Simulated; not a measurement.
**SiPH (singlet): one geometry, many settings at distance Si1–H3 = 1.609 Å**

What do other methods and options give for SiPH (singlet) at this geometry, and how long do they take?

Computed with an electronic-structure code, Gaussian basis. Level: the settings change from run to run.

9 further runs of the same task are left out: 7 that didn't finish, 2 set aside as unsound or not needed.

### 1 What is computed

The geometry derives from a PBE0/def2-TZVP stationary point (not a proven minimum). One bond is set to the value named and the two fragments are kept rigid.

3 atoms, charge 0, spin multiplicity 1.

Atoms are counted from 1 here; the program's logs count them from 0.

Bond lengths: Si1–P2 1.944 Å, Si1–H3 1.609 Å. Angles: P2–Si1–H3 180.0°.

### 2 MP2 on UHF/cc-pVDZ

Input file in.yaml:

```yaml
crystal:
  periodic: [false, false, false]
  atoms:
    - {symbol: Si, position_ang: [0.000000, 0.000000, 0.111800]}
    - {symbol: P, position_ang: [0.000000, 0.000000, -1.832600]}
    - {symbol: H, position_ang: [0.000000, 0.000000, 1.720800]}
basis:
  gaussian: {orbitals: cc-pVDZ}
magnetization: {spin_polarized: true, initial_magnetization: 0}
correlation: {method: mp2, electrons: all}
scf: {lower_state_search: off}
output: {forces: true}
```

Launch:

```bash
$ dft run in.yaml --threads 1 --pin off --events-out ev --progress --plain --max-ram 2393MiB
```

What it wrote:

```text
Functional definition: HF
  name "HF"
  cite "Fock, Z. Phys. 61, 126 (1930) doi:10.1007/BF01340294"
  parent pbe
  exchange = exact_x
  correlation = 0
these checks for a lower state are left out or cut short: starts, cluster_reference, orbital_swaps, neighbouring_geometries, increment
419 factors; integrals over basis functions are off by at most 1.2e-3 eV
mean field evaluation 1: about -17146.3801 eV, gradient 1.1e1 eV
mean field evaluation 2: about -17146.4022 eV, gradient 1.1e1 eV
mean field evaluation 4: about -17147.6001 eV, gradient 1.3e0 eV
mean field evaluation 8: about -17147.6340 eV, gradient 5.3e-4 eV
mean field evaluation 16: about -17147.7745 eV, gradient 3.2e-1 eV
mean field -17147.78843737 eV, -630.1696018850 hartree, gradient 5.8e-6 eV, S^2 0.635363; 1 other end points of the search recorded, 0 dependent functions left out
reference -17147.78843737 eV, -630.1696018850 hartree; 15, 15 occupied and 26, 26 virtual orbitals, 419 factors
second order -5.31976567 eV of doubles, -0.00000000 eV of singles
the calculation of the forces begins
Total energy: -17153.10820305 eV, -630.3650996676 hartree
Atom 0 at     0.000000     0.000000     0.111800 Å, force    -0.000000     0.000000     0.194218 eV/Å
Atom 1 at     0.000000     0.000000    -1.832600 Å, force     0.000000    -0.000000     1.617019 eV/Å
Atom 2 at     0.000000     0.000000     1.720800 Å, force     0.000000    -0.000000    -1.811237 eV/Å
Dipole moment:     0.000000    -0.000000     0.651178 e Å
Checks for a lower state left out: starts, cluster_reference, orbital_swaps, neighbouring_geometries, increment
```

It took 4.4 s on 1 thread of Intel Xeon at 2.50GHz, shared host.

From the report: ⟨S²⟩ of the determinant 0.635 (pure singlet: 0.00). The determinant is far from a pure spin state, so its energy mixes those of several spin states (harmless only where they are near-degenerate, as at dissociation).

### 3 HF/6-31G

Input file in.yaml:

```yaml
crystal:
  periodic: [false, false, false]
  atoms:
    - {symbol: Si, position_ang: [0.000000, 0.000000, 0.111800]}
    - {symbol: P, position_ang: [0.000000, 0.000000, -1.832600]}
    - {symbol: H, position_ang: [0.000000, 0.000000, 1.720800]}
basis:
  gaussian: {orbitals: 6-31G}
magnetization: {spin_polarized: false}
hamiltonian: {xc: hf}
output: {orbitals: {seedname: orbitals}}
```

Same command.

What it wrote:

```text
Functional definition: HF
  name "HF"
  cite "Fock, Z. Phys. 61, 126 (1930) doi:10.1007/BF01340294"
  parent pbe
  exchange = exact_x
  correlation = 0
312 factors; integrals over basis functions are off by at most 1.8e-4 eV
mean field evaluation 1: about -17143.7320 eV, gradient 1.7e1 eV
mean field evaluation 2: about -17143.7360 eV, gradient 1.7e1 eV
mean field evaluation 4: about -17145.0608 eV, gradient 1.3e0 eV
mean field evaluation 8: about -17145.0825 eV, gradient 3.6e-2 eV
mean field -17145.08251165 eV, -630.0701609489 hartree, gradient 4.3e-5 eV, S^2 0.000000; 0 other end points of the search recorded, 0 dependent functions left out
reference -17145.08251165 eV, -630.0701609489 hartree; 15, 15 occupied and 13, 13 virtual orbitals, 312 factors
Total energy: -17145.08251165 eV, -630.0701609489 hartree
```

It took 1.1 s on 1 thread of Intel Xeon at 2.50GHz, shared host.

### 4 CCSD(T) on UHF/6-31G

Changes to in.yaml since step 3:

```diff
@@ -8,4 +8,3 @@
   gaussian: {orbitals: 6-31G}
-magnetization: {spin_polarized: false}
-hamiltonian: {xc: hf}
-output: {orbitals: {seedname: orbitals}}
+magnetization: {spin_polarized: true, initial_magnetization: 0}
+correlation: {method: ccsd_t, electrons: all, diis_vectors: 2}
```

Launched as before.

What it wrote, shortened:

```text
Functional definition: HF
  name "HF"
  cite "Fock, Z. Phys. 61, 126 (1930) doi:10.1007/BF01340294"
  parent pbe
[...]
312 factors; integrals over basis functions are off by at most 1.8e-4 eV
[...]
mean field -17145.37564410 eV, -630.0809333677 hartree, gradient 1.7e-6 eV, S^2 0.827596; 6 other end points of the search recorded, 0 dependent functions left out
determinant -17145.37564410 eV, -630.0809333677 hartree, with singles and doubles -17149.20742476 eV, -630.2217487097 hartree
determinant -17142.33444110 eV, -629.9691712189 hartree, with singles and doubles -17145.29550348 eV, -630.0779882542 hartree
determinant -17141.93024964 eV, -629.9543174566 hartree, with singles and doubles -17144.99765097 eV, -630.0670423762 hartree
determinant -17145.08251165 eV, -630.0701609489 hartree, with singles and doubles -17149.22917781 eV, -630.2225481195 hartree
determinant -17145.37564410 eV, -630.0809333677 hartree, with singles and doubles -17149.21686407 eV, -630.2220955978 hartree
determinant -17145.08251165 eV, -630.0701609489 hartree, with singles and doubles -17149.22915925 eV, -630.2225474372 hartree
[...]
reference -17145.08251165 eV, -630.0701609489 hartree; 15, 15 occupied and 13, 13 virtual orbitals, 312 factors
second order -3.83837867 eV of doubles, -0.00000000 eV of singles
cycle   1  -4.14664817 eV  change   -5.8e-7 eV  update   1.9e-6
perturbative correction -0.14843653 eV, -0.0054549417 hartree
Total energy: -17149.37759635 eV, -630.2280024002 hartree
```

It took 17 s on 1 thread of Intel Xeon at 2.50GHz, shared host.

From the report: ⟨S²⟩ of the determinant 0.000 (pure singlet: 0.00); correlation -4.2951 eV; T1 0.012; largest double amplitude 0.15.

### 5 CCSDT(Q)/B/cc-pVDZ

Changes to in.yaml since step 4:

```diff
@@ -7,4 +7,7 @@
 basis:
-  gaussian: {orbitals: 6-31G}
+  gaussian: {orbitals: cc-pVDZ}
 magnetization: {spin_polarized: true, initial_magnetization: 0}
-correlation: {method: ccsd_t, electrons: all, diis_vectors: 2}
+hamiltonian: {xc: {name: r2SCAN}, pseudopotentials: {relativity: scalar}}
+correlation: {method: ccsdt_q_b, electrons: outside_noble_gas}
+accuracy: high
+scf: {omitted_lower_state_checks: [cluster_reference]}
```

Launched as before.

What it wrote, shortened:

```text
Functional definition: r2SCAN
  name "r2SCAN"
  cite "Furness, Kaplan, Ning, Perdew & Sun, J. Phys. Chem. Lett. 11, 8208 (2020) doi:10.1021/acs.jpclett.0c02405"
  cite "Furness, Kaplan, Ning, Perdew & Sun, J. Phys. Chem. Lett. 11, 9248 (2020) doi:10.1021/acs.jpclett.0c03077"
  parent r2scan
[...]
796 factors; integrals over basis functions are off by at most 3.5e-9 eV
[...]
mean field -17213.50962706 eV, -632.5848110587 hartree, gradient 2.9e-8 eV, S^2 0.000000; 2 other end points of the search recorded, 0 dependent functions left out
10 core orbitals not correlated: weight in the atoms' cores, before any rotation towards them, 1.000 or more for the frozen orbitals, at most 0.000 for the correlated occupied ones
reference -17181.87246947 eV, -631.4221669617 hartree; 5, 5 occupied and 26, 26 virtual orbitals, 796 factors
second order -6.26560823 eV of doubles, -0.22459718 eV of singles
cycle   1  -6.26212441 eV  change    2.2e-1 eV  update   1.5e-1
[...]
cycle  26  -7.12073073 eV  change  -7.4e-10 eV  update  4.2e-10
perturbative correction -0.05028504 eV, -0.0018479412 hartree
Total energy: -17189.04348525 eV, -631.6856969306 hartree
Relativity: scalar
Checks for a lower state left out: cluster_reference
```

Run time: 56 s. Hardware: 1 thread of Intel Xeon at 2.50GHz, shared host; peak memory 0.28 GiB.

From the report: ⟨S²⟩ of the determinant 0.000 (pure singlet: 0.00); correlation -7.1710 eV; T1 0.011; largest double amplitude 0.14. The orbitals are Kohn-Sham ones, so correlation energy and T1 don't compare with those on Hartree-Fock orbitals.

### 6 All runs side by side

Where basis and cores are those of an earlier FCI/6-31G run (-17149.2464 eV), and the state is the same kind, the miss against it is given.

```csv
level,correlated,functions,energy (eV),from FCI (meV),time
MP2 on UHF/cc-pVDZ,all,41,-17153.1082,,4.4 s
HF/6-31G,,28,-17145.0825,4163.9,1.1 s
CCSD(T) on UHF/6-31G,all,28,-17149.3776,,17 s
"CCSDT(Q)/B/cc-pVDZ (on r2SCAN orbitals, relativity set)",outside noble gas,41,-17189.0435,,56 s
```

### 7 Summary of results

| quantity | value |
| --- | --- |
| runs | 4 |
| quickest | HF/6-31G, 1.1 s |
| slowest | CCSDT(Q)/B/cc-pVDZ (on r2SCAN orbitals, relativity set), 56 s |

In words: Total energies in different bases, with other cores or another treatment of relativity can't be set against each other. CCSDT(Q)/B/cc-pVDZ (on r2SCAN orbitals, relativity set) took 53 times as long as HF/6-31G; the jobs differ in more than the method. Hartree-Fock, CASSCF and CASCI lack dynamic correlation by design.
